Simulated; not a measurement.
# Tetramethylsilane (C₄H₁₂Si): one molecule under many settings

Aim: run tetramethylsilane (C₄H₁₂Si) under a spread of inputs, and see what each costs and gives.

The runs use an electronic-structure code, Gaussian basis; the settings change from run to run.

## Step 1: The relaxed structure

An earlier PBE0-D4 in a triple-zeta def2 set relaxation fixed the geometry.

SMILES `C[Si](C)(C)C`, 17 atoms, charge 0, spin multiplicity 1.

Atoms are counted from 1 here; the program's logs count them from 0.

Bond lengths: C1–Si2 1.876 Å, C1–H6 1.093 Å, C1–H7 1.093 Å, C1–H8 1.093 Å, Si2–C3 1.876 Å, Si2–C4 1.876 Å, Si2–C5 1.876 Å, C3–H9 1.093 Å, C3–H10 1.093 Å, C3–H11 1.093 Å, C4–H12 1.093 Å, C4–H13 1.093 Å, C4–H14 1.093 Å, C5–H15 1.093 Å, C5–H16 1.093 Å, C5–H17 1.093 Å. Angles: Si2–C1–H6 111.2°, Si2–C1–H7 111.2°, Si2–C1–H8 111.2°, H6–C1–H7 107.7°, H6–C1–H8 107.7°, H7–C1–H8 107.7°, C1–Si2–C3 109.5°, C1–Si2–C4 109.5°, C1–Si2–C5 109.5°, C3–Si2–C4 109.5°, C3–Si2–C5 109.5°, C4–Si2–C5 109.5°, Si2–C3–H9 111.2°, Si2–C3–H10 111.2°, Si2–C3–H11 111.2°, H9–C3–H10 107.7°, H9–C3–H11 107.7°, H10–C3–H11 107.7° and more.

## Step 2: wB97X/ANO-RCC-VTZP

Options: multiplicity 3, high accuracy.

in.yaml reads:

```yaml
crystal:
  periodic: [false, false, false]
  atoms:
    - {symbol: C, position_ang: [-0.369273, 0.858679, -1.626323]}
    - {symbol: Si, position_ang: [-0.000040, 0.000029, 0.000050]}
    - {symbol: C, position_ang: [1.621837, 0.640626, 0.691328]}
    - {symbol: C, position_ang: [0.128816, -1.849546, -0.284834]}
    - {symbol: C, position_ang: [-1.381403, 0.350262, 1.219857]}
    - {symbol: H, position_ang: [-0.449460, 1.940924, -1.492247]}
    - {symbol: H, position_ang: [-1.311552, 0.505574, -2.054228]}
    - {symbol: H, position_ang: [0.420025, 0.671706, -2.359620]}
    - {symbol: H, position_ang: [1.865712, 0.155307, 1.640362]}
    - {symbol: H, position_ang: [1.576454, 1.718338, 0.870616]}
    - {symbol: H, position_ang: [2.447584, 0.452765, -0.000425]}
    - {symbol: H, position_ang: [0.343317, -2.378707, 0.647710]}
    - {symbol: H, position_ang: [0.928173, -2.085281, -0.992744]}
    - {symbol: H, position_ang: [-0.803642, -2.252678, -0.689403]}
    - {symbol: H, position_ang: [-2.341808, -0.012858, 0.843782]}
    - {symbol: H, position_ang: [-1.193700, -0.138248, 2.179960]}
    - {symbol: H, position_ang: [-1.481041, 1.423128, 1.406158]}
basis:
  gaussian: {orbitals: ANO-RCC-VTZP}
magnetization: {spin_polarized: true, initial_magnetization: 2}
hamiltonian: {xc: {name: wB97X}}
accuracy: high
output: {forces: true}
```

On the command line:

```
dft run in.yaml --threads 2 --pin off --events-out ev --progress --plain --max-ram 32768MiB --backend cuda --devices 0, --max-vram 18GiB
```

What it wrote:

```text
Functional definition: wB97X
  name "wB97X"
  cite "Chai & Head-Gordon, J. Chem. Phys. 128, 084106 (2008) doi:10.1063/1.2834918"
  cite "Becke, J. Chem. Phys. 107, 8554 (1997) doi:10.1063/1.475007"
  parameter omega = 0.3/bohr
  parameter cx = 0.157706
  parameter cx1 = 0.726479
  parameter cx2 = 1.04760
  parameter cx3 = -5.70635
  parameter cx4 = 13.2794
  parameter css1 = -4.33879
  parameter css2 = 18.2308
  parameter css3 = -31.7430
  parameter css4 = 17.2901
  parameter cos1 = 2.37031
  parameter cos2 = -11.3995
  parameter cos3 = 6.58405
  parameter cos4 = -3.78132
  # The coefficients of nought are those of the uniform gas.
  exchange = spin_sum(e_x_unif_sr(omega)*poly(b97_u_x, 1 - cx, cx1, cx2, cx3, cx4)) + cx*exact_x_sr(omega)
      + exact_x_lr(omega)
  correlation = spin_sum(e_c_pw_same_spin*poly(b97_u_same, 1, css1, css2, css3, css4))
      + integral(e_c_pw_opposite_spin*poly(b97_u_opposite, 1, cos1, cos2, cos3, cos4))
6157 factors; integrals over basis functions are off by at most 3.8e-9 eV
894 factors; integrals over basis functions are off by at most 1.9e-9 eV
mean field evaluation 1: about -12226.3799 eV, gradient 4.0e1 eV
mean field evaluation 2: about -12230.6334 eV, gradient 2.8e1 eV
mean field evaluation 4: about -12234.2028 eV, gradient 1.6e0 eV
mean field evaluation 8: about -12234.3443 eV, gradient 4.1e-1 eV
mean field evaluation 16: about -12234.4416 eV, gradient 2.4e-1 eV
mean field evaluation 32: about -12234.4615 eV, gradient 2.5e-8 eV
mean field -12234.46148578 eV, -449.6081667865 hartree, gradient 8.7e-8 eV, S^2 2.005825; 6 other end points of the search recorded, 0 dependent functions left out
the calculation of the forces begins
reference -12234.46148903 eV, -449.6081669061 hartree; 26, 24 occupied and 296, 298 virtual orbitals, 6157 factors
Total energy: -12234.46148903 eV, -449.6081669061 hartree
Relativity: scalar
Atom 0 at    -0.369273     0.858679    -1.626323 Å, force    -0.005040    -0.899722    -0.520097 eV/Å
Atom 1 at    -0.000040     0.000029     0.000050 Å, force    -0.342456     4.908980     0.757513 eV/Å
Atom 2 at     1.621837     0.640626     0.691328 Å, force     0.427419    -0.946545    -0.018675 eV/Å
Atom 3 at     0.128816    -1.849546    -0.284834 Å, force     0.345082    -4.947777    -0.763063 eV/Å
Atom 4 at    -1.381403     0.350262     1.219857 Å, force    -0.222933    -1.009203     0.096649 eV/Å
Atom 5 at    -0.449460     1.940924    -1.492247 Å, force     0.072070     0.034180     0.426397 eV/Å
Atom 6 at    -1.311552     0.505574    -2.054228 Å, force     0.086842     0.017768     0.011294 eV/Å
Atom 7 at     0.420025     0.671706    -2.359620 Å, force    -0.079612     0.002215     0.040453 eV/Å
Atom 8 at     1.865712     0.155307     1.640362 Å, force     0.004303     0.028015    -0.084680 eV/Å
Atom 9 at     1.576454     1.718338     0.870616 Å, force    -0.405202     0.086050    -0.127585 eV/Å
Atom 10 at     2.447584     0.452765    -0.000425 Å, force    -0.052263    -0.002048     0.072465 eV/Å
Atom 11 at     0.343317    -2.378707     0.647710 Å, force     0.080318     0.742526     0.867842 eV/Å
Atom 12 at     0.928173    -2.085281    -0.992744 Å, force     0.514461     0.960060    -0.350915 eV/Å
Atom 13 at    -0.803642    -2.252678    -0.689403 Å, force    -0.771772     0.836014    -0.125570 eV/Å
Atom 14 at    -2.341808    -0.012858     0.843782 Å, force     0.072632     0.010976     0.050697 eV/Å
Atom 15 at    -1.193700    -0.138248     2.179960 Å, force    -0.037507     0.022974    -0.077716 eV/Å
Atom 16 at    -1.481041     1.423128     1.406158 Å, force     0.313659     0.155537    -0.255008 eV/Å
Dipole moment:    -0.090406     1.298535     0.199945 e Å
```

Wall time 1.7 min (1 × H100 (card shared with other runs) with 2 threads of AMD EPYC 7R13, shared host); peak host memory 2.6 GiB.

Largest force 5.018 eV/Å, dipole 6.33 D, ⟨S²⟩ 2.006.

## Step 3: rPW86-PBE/def2-SVP

Set apart from the defaults: density fitting with cc-pVTZ-jkfit, D4 dispersion, high accuracy, the search for lower states set to off.

Edit in.yaml of step 2 so:

```diff
@@ -21,6 +21,6 @@
 basis:
-  gaussian: {orbitals: ANO-RCC-VTZP}
-magnetization: {spin_polarized: true, initial_magnetization: 2}
-hamiltonian: {xc: {name: wB97X}}
+  gaussian: {orbitals: def2-SVP, fitting: {mean_field: cc-pVTZ-jkfit}}
+hamiltonian: {xc: {name: rPW86-PBE}, dispersion: d4}
 accuracy: high
+scf: {lower_state_search: off}
 output: {forces: true}
```

On the command line:

```
dft run in.yaml --threads 2 --pin off --events-out ev --progress --plain --max-ram 32768MiB --backend cpu
```

What it wrote:

```text
Functional definition: rPW86-PBE
  name "rPW86-PBE"
  cite "Murray, Lee & Langreth, J. Chem. Theory Comput. 5, 2754 (2009) doi:10.1021/ct900365q"
  cite "Perdew, Burke & Ernzerhof, Phys. Rev. Lett. 77, 3865 (1996) doi:10.1103/PhysRevLett.77.3865"
  parent pbe
  exchange = rpw86_x
  correlation = pbe_c
these checks for a lower state are left out or cut short: stability, starts, cluster_reference, orbital_swaps, neighbouring_geometries, increment
797 factors; integrals over basis functions are off by at most 1.2e-1 eV
mean field evaluation 1: about -12210.8517 eV, gradient 1.0e2 eV
mean field evaluation 2: about -12185.0556 eV, gradient 1.3e2 eV
mean field evaluation 4: about -12235.2748 eV, gradient 5.1e0 eV
mean field evaluation 8: about -12235.3449 eV, gradient 2.0e-2 eV
mean field evaluation 16: about -12235.3449 eV, gradient 6.8e-7 eV
mean field -12235.34489574 eV, -449.6406315038 hartree, gradient 3.7e-8 eV, S^2 0.000000; 0 other end points of the search recorded, 0 dependent functions left out
the calculation of the forces begins
reference -12235.34491116 eV, -449.6406320705 hartree; 25, 25 occupied and 109, 109 virtual orbitals, 797 factors
Total energy: -12235.74715537 eV, -449.6554142724 hartree
Atom 0 at    -0.369273     0.858679    -1.626323 Å, force     0.015744    -0.036573     0.069937 eV/Å
Atom 1 at    -0.000040     0.000029     0.000050 Å, force     0.000149    -0.000088    -0.000191 eV/Å
Atom 2 at     1.621837     0.640626     0.691328 Å, force    -0.069621    -0.027502    -0.029687 eV/Å
Atom 3 at     0.128816    -1.849546    -0.284834 Å, force    -0.005631     0.079284     0.012310 eV/Å
Atom 4 at    -1.381403     0.350262     1.219857 Å, force     0.059442    -0.015186    -0.052497 eV/Å
Atom 5 at    -0.449460     1.940924    -1.492247 Å, force    -0.038261     0.483656     0.046616 eV/Å
Atom 6 at    -1.311552     0.505574    -2.054228 Å, force    -0.418017    -0.149029    -0.200965 eV/Å
Atom 7 at     0.420025     0.671706    -2.359620 Å, force     0.345041    -0.075746    -0.335469 eV/Å
Atom 8 at     1.865712     0.155307     1.640362 Å, force     0.119712    -0.208757     0.423595 eV/Å
Atom 9 at     1.576454     1.718338     0.870616 Å, force    -0.007490     0.479933     0.084079 eV/Å
Atom 10 at     2.447584     0.452765    -0.000425 Å, force     0.376286    -0.078104    -0.299454 eV/Å
Atom 11 at     0.343317    -2.378707     0.647710 Å, force     0.095568    -0.247509     0.408867 eV/Å
Atom 12 at     0.928173    -2.085281    -0.992744 Å, force     0.353145    -0.117909    -0.314089 eV/Å
Atom 13 at    -0.803642    -2.252678    -0.689403 Å, force    -0.409990    -0.191837    -0.180364 eV/Å
Atom 14 at    -2.341808    -0.012858     0.843782 Å, force    -0.433835    -0.157388    -0.156432 eV/Å
Atom 15 at    -1.193700    -0.138248     2.179960 Å, force     0.072194    -0.212631     0.432372 eV/Å
Atom 16 at    -1.481041     1.423128     1.406158 Å, force    -0.054436     0.475387     0.091373 eV/Å
Dipole moment:    -0.000021     0.000014     0.000027 e Å
Checks for a lower state left out: stability, starts, cluster_reference, orbital_swaps, neighbouring_geometries, increment
```

Run time: 8 s. Hardware: 2 threads of AMD EPYC 7R13, shared host; peak memory 0.27 GiB.

Largest force 0.487 eV/Å, dipole 0.00 D.

## Step 4: RPBE/6-31G

Set apart from the defaults: atoms shaken by 0.15 Å, the search for lower states set to off.

in.yaml reads:

```yaml
crystal:
  periodic: [false, false, false]
  atoms:
    - {symbol: C, position_ang: [0.116502, 0.799936, -1.662243]}
    - {symbol: Si, position_ang: [0.017050, -0.010790, -0.361856]}
    - {symbol: C, position_ang: [1.678397, 0.579438, 0.558018]}
    - {symbol: C, position_ang: [0.460049, -2.143271, -0.208054]}
    - {symbol: C, position_ang: [-1.655772, 0.021282, 0.909512]}
    - {symbol: H, position_ang: [-0.333791, 1.984965, -1.465876]}
    - {symbol: H, position_ang: [-1.368122, 0.208682, -2.187025]}
    - {symbol: H, position_ang: [0.405133, 0.699372, -2.161505]}
    - {symbol: H, position_ang: [1.985633, 0.284205, 1.737956]}
    - {symbol: H, position_ang: [1.516433, 1.504543, 0.914011]}
    - {symbol: H, position_ang: [2.413970, 0.515639, 0.110745]}
    - {symbol: H, position_ang: [0.357623, -2.395322, 0.624990]}
    - {symbol: H, position_ang: [0.549353, -2.035312, -0.786280]}
    - {symbol: H, position_ang: [-0.694398, -2.227251, -0.923172]}
    - {symbol: H, position_ang: [-2.249036, -0.021609, 0.838260]}
    - {symbol: H, position_ang: [-1.410958, -0.414600, 2.256582]}
    - {symbol: H, position_ang: [-1.248527, 1.493596, 1.226473]}
basis:
  gaussian: {orbitals: 6-31G}
hamiltonian: {xc: {name: RPBE}}
scf: {lower_state_search: off}
```

Launched as before.

What it wrote:

```text
Functional definition: RPBE
  name "RPBE"
  cite "Hammer, Hansen & Nørskov, Phys. Rev. B 59, 7413 (1999) doi:10.1103/PhysRevB.59.7413"
  cite "Perdew, Burke & Ernzerhof, Phys. Rev. Lett. 77, 3865 (1996) doi:10.1103/PhysRevLett.77.3865"
  parameter kappa = 0.804
  parameter beta = 0.06672455060314922
  exchange = rpbe_x(kappa = kappa, mu = beta*pi^2/3)
  correlation = pbe_c(beta = beta)
these checks for a lower state are left out or cut short: stability, starts, cluster_reference, orbital_swaps, neighbouring_geometries, increment
1032 factors; integrals over basis functions are off by at most 2.8e-4 eV
mean field evaluation 1: about -12116.8543 eV, gradient 1.3e2 eV
mean field evaluation 2: about -12048.7538 eV, gradient 1.7e2 eV
mean field evaluation 4: about -12160.5661 eV, gradient 2.9e1 eV
mean field evaluation 8: about -12163.1976 eV, gradient 2.9e-1 eV
mean field evaluation 16: about -12163.1755 eV, gradient 1.0e-4 eV
mean field -12163.17546462 eV, -446.9884538285 hartree, gradient 8.8e-7 eV, S^2 0.000000; 0 other end points of the search recorded, 0 dependent functions left out
reference -12163.17549802 eV, -446.9884550559 hartree; 25, 25 occupied and 48, 48 virtual orbitals, 1032 factors
Total energy: -12163.17549802 eV, -446.9884550559 hartree
Checks for a lower state left out: stability, starts, cluster_reference, orbital_swaps, neighbouring_geometries, increment
```

It took 0.9 s on 2 threads of AMD EPYC 7R13, shared host.

## Step 5: HSE06/6-31G*

This run has atoms shaken by 0.03 Å, D3(BJ) dispersion, the search for lower states set to light.

in.yaml reads:

```yaml
crystal:
  periodic: [false, false, false]
  atoms:
    - {symbol: C, position_ang: [-0.435426, 0.867419, -1.630479]}
    - {symbol: Si, position_ang: [0.008857, 0.065643, 0.056620]}
    - {symbol: C, position_ang: [1.644231, 0.642802, 0.671627]}
    - {symbol: C, position_ang: [0.130273, -1.821920, -0.305290]}
    - {symbol: C, position_ang: [-1.411613, 0.304791, 1.217106]}
    - {symbol: H, position_ang: [-0.441114, 1.954409, -1.506865]}
    - {symbol: H, position_ang: [-1.341187, 0.507213, -2.042232]}
    - {symbol: H, position_ang: [0.403272, 0.636655, -2.388435]}
    - {symbol: H, position_ang: [1.891914, 0.198881, 1.656197]}
    - {symbol: H, position_ang: [1.575429, 1.738853, 0.827470]}
    - {symbol: H, position_ang: [2.460420, 0.380925, -0.031424]}
    - {symbol: H, position_ang: [0.277409, -2.368271, 0.667707]}
    - {symbol: H, position_ang: [0.930733, -2.094247, -1.005348]}
    - {symbol: H, position_ang: [-0.825013, -2.250128, -0.664737]}
    - {symbol: H, position_ang: [-2.283160, -0.025300, 0.794804]}
    - {symbol: H, position_ang: [-1.229131, -0.100786, 2.253835]}
    - {symbol: H, position_ang: [-1.482315, 1.460062, 1.408383]}
basis:
  gaussian: {orbitals: "6-31G*"}
hamiltonian: {xc: {name: HSE06}, dispersion: d3bj}
scf: {lower_state_search: light}
```

Same command.

What it wrote:

```text
Functional definition: HSE06
  name "HSE06"
  cite "Heyd, Scuseria & Ernzerhof, J. Chem. Phys. 118, 8207 (2003) doi:10.1063/1.1564060"
  cite "Krukau, Vydrov, Izmaylov & Scuseria, J. Chem. Phys. 125, 224106 (2006) doi:10.1063/1.2404663"
  cite "Heyd & Scuseria, J. Chem. Phys. 120, 7274 (2004) doi:10.1063/1.1668634"
  cite "Ernzerhof & Perdew, J. Chem. Phys. 109, 3313 (1998) doi:10.1063/1.476928"
  cite "Perdew, Burke & Ernzerhof, Phys. Rev. Lett. 77, 3865 (1996) doi:10.1103/PhysRevLett.77.3865"
  parent pbe
  parameter a = 0.25
  parameter omega = 0.11/bohr
  # The whole range is PBE's own exchange, as in plane waves. The composition of these papers is wPBEh.
  exchange = pbe_x - a*pbe_x_sr(omega) + a*exact_x_sr(omega)
  correlation = pbe_c
1117 factors; integrals over basis functions are off by at most 9.5e-4 eV
152 factors; integrals over basis functions are off by at most 2.4e-7 eV
mean field evaluation 1: about -12199.6607 eV, gradient 7.4e1 eV
mean field evaluation 2: about -12195.5882 eV, gradient 8.0e1 eV
mean field evaluation 4: about -12212.2700 eV, gradient 1.9e0 eV
mean field evaluation 8: about -12212.6121 eV, gradient 1.3e-1 eV
mean field evaluation 16: about -12212.6121 eV, gradient 1.3e-5 eV
mean field -12212.61213754 eV, -448.8052180489 hartree, gradient 1.4e-5 eV, S^2 0.000000; 0 other end points of the search recorded, 0 dependent functions left out
reference -12212.61216388 eV, -448.8052190166 hartree; 25, 25 occupied and 78, 78 virtual orbitals, 1117 factors
Total energy: -12212.86851328 eV, -448.8146396835 hartree
```

It took 2.1 s on 2 threads of AMD EPYC 7R13, shared host; peak memory 0.26 GiB.

## Step 6: r2SCANh/cc-pVDZ

Options: density fitting with def2-universal-jkfit, D3(BJ) with three-body dispersion.

in.yaml reads:

```yaml
crystal:
  periodic: [false, false, false]
  atoms:
    - {symbol: C, position_ang: [-0.369273, 0.858679, -1.626323]}
    - {symbol: Si, position_ang: [-0.000040, 0.000029, 0.000050]}
    - {symbol: C, position_ang: [1.621837, 0.640626, 0.691328]}
    - {symbol: C, position_ang: [0.128816, -1.849546, -0.284834]}
    - {symbol: C, position_ang: [-1.381403, 0.350262, 1.219857]}
    - {symbol: H, position_ang: [-0.449460, 1.940924, -1.492247]}
    - {symbol: H, position_ang: [-1.311552, 0.505574, -2.054228]}
    - {symbol: H, position_ang: [0.420025, 0.671706, -2.359620]}
    - {symbol: H, position_ang: [1.865712, 0.155307, 1.640362]}
    - {symbol: H, position_ang: [1.576454, 1.718338, 0.870616]}
    - {symbol: H, position_ang: [2.447584, 0.452765, -0.000425]}
    - {symbol: H, position_ang: [0.343317, -2.378707, 0.647710]}
    - {symbol: H, position_ang: [0.928173, -2.085281, -0.992744]}
    - {symbol: H, position_ang: [-0.803642, -2.252678, -0.689403]}
    - {symbol: H, position_ang: [-2.341808, -0.012858, 0.843782]}
    - {symbol: H, position_ang: [-1.193700, -0.138248, 2.179960]}
    - {symbol: H, position_ang: [-1.481041, 1.423128, 1.406158]}
basis:
  gaussian: {orbitals: cc-pVDZ, fitting: {mean_field: def2-universal-jkfit}}
hamiltonian: {xc: {name: r2SCANh}, dispersion: d3bjatm}
```

Launched as before.

What it wrote:

```text
Functional definition: r2SCANh
  name "r2SCANh"
  cite "Bursch, Neugebauer, Ehlert & Grimme, J. Chem. Phys. 156, 134105 (2022) doi:10.1063/5.0086040"
  cite "Furness, Kaplan, Ning, Perdew & Sun, J. Phys. Chem. Lett. 11, 8208 (2020) doi:10.1021/acs.jpclett.0c02405"
  cite "Furness, Kaplan, Ning, Perdew & Sun, J. Phys. Chem. Lett. 11, 9248 (2020) doi:10.1021/acs.jpclett.0c03077"
  parent r2scan
  parameter a = 0.1
  parameter k0 = 0.174
  parameter k1 = 0.065
  parameter a1 = 4.9479
  exchange = (1 - a)*r2scan_x(k0 = k0, k1 = k1, a1 = a1) + a*exact_x
  correlation = r2scan_c
644 factors; integrals over basis functions are off by at most 2.4e-1 eV
mean field evaluation 1: about -12204.1536 eV, gradient 7.9e1 eV
mean field evaluation 2: about -12200.4451 eV, gradient 8.3e1 eV
mean field evaluation 4: about -12219.1720 eV, gradient 2.0e0 eV
mean field evaluation 8: about -12219.1848 eV, gradient 1.1e-2 eV
mean field -12219.18479704 eV, -449.0467588304 hartree, gradient 1.4e-5 eV, S^2 0.000000; 0 other end points of the search recorded, 0 dependent functions left out
reference -12219.18480780 eV, -449.0467592259 hartree; 25, 25 occupied and 109, 109 virtual orbitals, 644 factors
Total energy: -12219.30096618 eV, -449.0510279675 hartree
```

Wall time 3.2 s (2 threads of AMD EPYC 7R13, shared host); peak memory 0.26 GiB.

(Continued in part 2 of 2.)
